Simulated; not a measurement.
According to PBE+D3(BJ) (plane waves, PAW), Ir in the fcc (Cu type) structure (Fm-3m) relaxes to a = 3.841 Å. Ir has 12 nearest neighbours from 2.72 Å (cuboctahedral).

Electronic character: metallic (no gap).

An equation-of-state fit gives a bulk modulus of 373 GPa. The relaxed-ion elastic constants in GPa are C11 = 628, C12 = 247, C44 = 281. The elastic constants imply a Debye temperature near 445 K.

Measured, for comparison: a (Å) 3.831 [static lattice; 0 K; as given in Daniel Mejia-Rodriguez, S. B. Trickey, Physical review. B. (2018), arXiv:1807.09216] against 3.841; B₀ (GPa) 365 [static lattice; 0 K; as given in H. Levämäki, M. P. J. Punkkinen, K. Kokko et al., Physical Review B (2014), arXiv:1402.3671] against 373; C11 (GPa) 590 [temperature not stated; as given in Michael J. Mehl, Dimitrios A. Papaconstantopoulos, Physical review. B, Condensed matter (1996), arXiv:mtrl-th/9602003] against 628. The calculation is for a static lattice.

The cell was relaxed with PBE+D3(BJ) under the symmetry of its start. The run is not spin-polarised. The pairwise dispersion correction was not fitted to metals. As this level gives no gap, shear constants depend on the k-mesh and smearing (Fermi–Dirac, 0.1 eV here). Scalar-relativistic: spin–orbit coupling is off unless named, which matters more the heavier the elements.

Potentials: the later of the program's two PAW sets.
